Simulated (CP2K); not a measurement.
**C2H5N (SMILES C=NC): PM6**

Aim: the vertical electron affinity of C2H5N at PM6, from 2 runs. 

The calculation is run with CP2K 2026.2.

3 further runs of the same task are left out: 3 that didn't finish.

**The experiment to reproduce.**

From NIST CCCBDB, for the gas: dipole moment 1.53 D.

The runs below are set against these values where they give the same quantity.

**1. The molecule**

C2H5N has 8 atoms, charge 0, and is taken as a singlet. SMILES: `C=NC`. Geometry: relaxed at PBE0-D4/def2-TZVP.

Bond lengths: C1–N2 1.257 Å, N2–C3 1.439 Å, C1–H4 1.100 Å, C1–H5 1.090 Å, C3–H6 1.100 Å, C3–H7 1.093 Å, C3–H8 1.093 Å. Angles: C1–N2–C3 117.9°, N2–C1–H4 123.2°, N2–C1–H5 119.4°, N2–C3–H6 113.7°, N2–C3–H7 109.0°, N2–C3–H8 109.1°, H4–C1–H5 117.3°, H6–C3–H7 109.1°, H6–C3–H8 109.1°, H7–C3–H8 106.7°.

**2. The energy at PM6**

qs.inp reads:

```
&GLOBAL
  PROJECT qs
  RUN_TYPE ENERGY
  PRINT_LEVEL MEDIUM
&END GLOBAL
&FORCE_EVAL
  METHOD QUICKSTEP
  &DFT
    &QS
      METHOD PM6
      EPS_DEFAULT 1.0E-10
      &SE
        &COULOMB
          CUTOFF [angstrom] 50
          RC_RANGE [angstrom] 0
        &END COULOMB
        &EXCHANGE
          CUTOFF [angstrom] 50
          RC_RANGE [angstrom] 0
        &END EXCHANGE
      &END SE
    &END QS
    ! cluster boundary conditions
    &POISSON
      PERIODIC NONE
      POISSON_SOLVER ANALYTIC
    &END POISSON
    ! SCF settings
    &SCF
      SCF_GUESS ATOMIC
      EPS_SCF 1.0E-06
      MAX_SCF 80
      ADDED_MOS 2
      &DIAGONALIZATION
        ALGORITHM STANDARD
      &END DIAGONALIZATION
      &MIXING
        METHOD DIRECT_P_MIXING
        ALPHA 0.4
      &END MIXING
    &END SCF
    &PRINT
      &MOMENTS
        PERIODIC F
        REFERENCE COM
        MAX_MOMENT 1
      &END MOMENTS
      &MO ON
        ENERGIES T
        OCCUPATION_NUMBERS T
        NDIGITS 6
        &EACH
          QS_SCF 0
        &END EACH
        ADD_LAST NUMERIC
      &END MO
      &HIRSHFELD OFF
      &END HIRSHFELD
    &END PRINT
  &END DFT
  ! atoms, cell and kinds
  &SUBSYS
    &CELL
      ABC 13 12.9 12.9
      PERIODIC NONE
    &END CELL
    &COORD
      UNIT bohr
      C     -1.3422725     1.4146490    -1.4915608
      N      0.8428179     0.5922402    -1.0552231
      C      1.1786222    -1.0658055     1.0735534
      H     -2.9955939     0.9301232    -0.3286234
      H     -1.6489750     2.6716948    -3.0932927
      H     -0.5723980    -1.4346801     2.1310442
      H      1.9581342    -2.8612343     0.4119603
      H      2.5796651    -0.2467982     2.3521421
    &END COORD
    &TOPOLOGY
      &CENTER_COORDINATES
      &END CENTER_COORDINATES
    &END TOPOLOGY
  &END SUBSYS
&END FORCE_EVAL
```

Started as:

```
$ OMP_NUM_THREADS=1 cp2k.psmp qs.inp > qs.out
```

Log:

```text
CP2K| version string:                                       CP2K version 2026.2
[...]
 GLOBAL| Method name                                                        CP2K
[...]
 GLOBAL| Run type                                                         ENERGY
[...]
                             - Atoms:                                          8
[...]
                             - Spherical basis functions:                     17
[...]
 Number of electrons:                                                         18
[...]
     1 P_Mix/Diag. 0.40E+00    0.0     0.71324007       -12.7602323926 -1.28E+01
[...]
    15 DIIS/Diag.  0.16E-06    0.0     0.00000062       -18.0659309541 -6.06E-12
  *** SCF run converged in    15 steps ***
  Core-core repulsion energy [eV]:                            955.42813679189885
  Core Hamiltonian energy [eV]:                              -781.48530445626056
  Two-electron integral energy [eV]:                        -1331.08362850846061
  Electronic energy [eV]:                                   -1447.02711871049087
  Total energy [eV]:                                         -491.59898191859213
  Atomic reference energy [eV]:                               492.60730216385298
  Heat of formation [kcal/mol]:                                23.25241908799407
[...]
 SE_DIPOLE| Moment [Debye]          1.52097642       0.60001081      -1.27087820
 SE_DIPOLE| Derivative [a.u.]       0.00000000       0.00000000       0.00000000
 ENERGY| Total FORCE_EVAL ( QS ) energy [hartree]            -18.065930954119651
[...]
```

Wall time 0.28 s (1 thread of Arm Neoverse V1, shared host).

**3. The doublet anion**

molecule.inp reads:

```
&GLOBAL
  PROJECT_NAME molecule
  RUN_TYPE ENERGY
  PRINT_LEVEL MEDIUM
&END GLOBAL
&FORCE_EVAL
  METHOD QS
  &DFT
    CHARGE -1
    MULTIPLICITY 2
    SPIN_POLARIZED T
    &QS
      METHOD PM6
      EPS_DEFAULT 1.0E-10
      &SE
        &COULOMB
          CUTOFF [angstrom] 50
          RC_RANGE [angstrom] 0
        &END COULOMB
        &EXCHANGE
          CUTOFF [angstrom] 50
          RC_RANGE [angstrom] 0
        &END EXCHANGE
      &END SE
    &END QS
    &POISSON
      PERIODIC NONE
      POISSON_SOLVER ANALYTIC
    &END POISSON
    &SCF
      SCF_GUESS ATOMIC
      EPS_SCF 1.0E-06
      MAX_SCF 80
      ADDED_MOS 2
      &DIAGONALIZATION
        ALGORITHM STANDARD
      &END DIAGONALIZATION
      &MIXING
        METHOD DIRECT_P_MIXING
        ALPHA 0.4
      &END MIXING
    &END SCF
    &PRINT
      &MOMENTS
        PERIODIC F
        REFERENCE COM
        MAX_MOMENT 1
      &END MOMENTS
      &MO ON
        ENERGIES T
        OCCUPATION_NUMBERS T
        NDIGITS 6
        &EACH
          QS_SCF 0
        &END EACH
        ADD_LAST NUMERIC
      &END MO
      &HIRSHFELD OFF
      &END HIRSHFELD
    &END PRINT
  &END DFT
  &SUBSYS
    &CELL
      ABC 13 12.9 12.9
      PERIODIC NONE
    &END CELL
    &COORD
      UNIT bohr
      C     -1.3422725     1.4146490    -1.4915608
      N      0.8428179     0.5922402    -1.0552231
      C      1.1786222    -1.0658055     1.0735534
      H     -2.9955939     0.9301232    -0.3286234
      H     -1.6489750     2.6716948    -3.0932927
      H     -0.5723980    -1.4346801     2.1310442
      H      1.9581342    -2.8612343     0.4119603
      H      2.5796651    -0.2467982     2.3521421
    &END COORD
    &TOPOLOGY
      &CENTER_COORDINATES
      &END CENTER_COORDINATES
    &END TOPOLOGY
  &END SUBSYS
&END FORCE_EVAL
```

Started as:

```
$ OMP_NUM_THREADS=1 cp2k.psmp -i molecule.inp > molecule.out 2>&1
```

Log:

```text
CP2K| version string:                                       CP2K version 2026.2
[...]
 GLOBAL| Method name                                                        CP2K
[...]
 GLOBAL| Run type                                                         ENERGY
[...]
                             - Atoms:                                          8
[...]
                             - Spherical basis functions:                     17
[...]
 Number of electrons:                                                         10
[...]
     1 P_Mix/Diag. 0.40E+00    0.0     0.36114211       -12.8988198089 -1.29E+01
[...]
    16 DIIS/Diag.  0.16E-06    0.0     0.00000038       -18.0380708099 -2.15E-11
  *** SCF run converged in    16 steps ***
  Core-core repulsion energy [eV]:                            955.42813679189885
  Core Hamiltonian energy [eV]:                              -810.41202197310861
  Two-electron integral energy [eV]:                        -1271.71396731784739
  Electronic energy [eV]:                                   -1446.26900563203230
  Total energy [eV]:                                         -490.84086884013345
  Atomic reference energy [eV]:                               492.60730216385298
  Heat of formation [kcal/mol]:                                40.73492338091437
[...]
 SE_DIPOLE| Moment [Debye]          0.21899187       1.87105732      -2.58381127
 SE_DIPOLE| Derivative [a.u.]       0.00000000       0.00000000       0.00000000
 ENERGY| Total FORCE_EVAL ( QS ) energy [hartree]            -18.038070809907396
[...]
```

Run time: 0.28 s. Hardware: 1 thread of Arm Neoverse V1, shared host.

**4. Summary of results**

At PM6:

| quantity | value |
| --- | --- |
| singlet C2H5N: total energy | -18.06593 Eh |
| singlet C2H5N: dipole moment | 2.07 D |
| singlet C2H5N: HOMO energy | -9.84 eV |
| singlet C2H5N: LUMO energy | 1.09 eV |
| singlet C2H5N: HOMO–LUMO gap | 10.92 eV |
| singlet C2H5N: heat of formation | 23.3 kcal/mol |
| doublet anion: total energy | -18.03807 Eh |
| doublet anion: HOMO energy (highest over α and β) | 0.43 eV |
| doublet anion: LUMO energy (lowest over α and β) | 9.88 eV |
| doublet anion: heat of formation | 40.7 kcal/mol |
| vertical electron affinity (to the doublet anion) | -0.758 eV |

The anion lies 0.76 eV (73.1 kJ/mol) above the neutral: the electron isn't bound at this level. The measured dipole moment is 1.53 D (NIST CCCBDB); the computed value is 0.54 D (35 %) too high. The HOMO (doublet anion) lies at positive energy, 0.43 eV: the electron is unbound at this level or held by a compact basis; values depend on the basis.
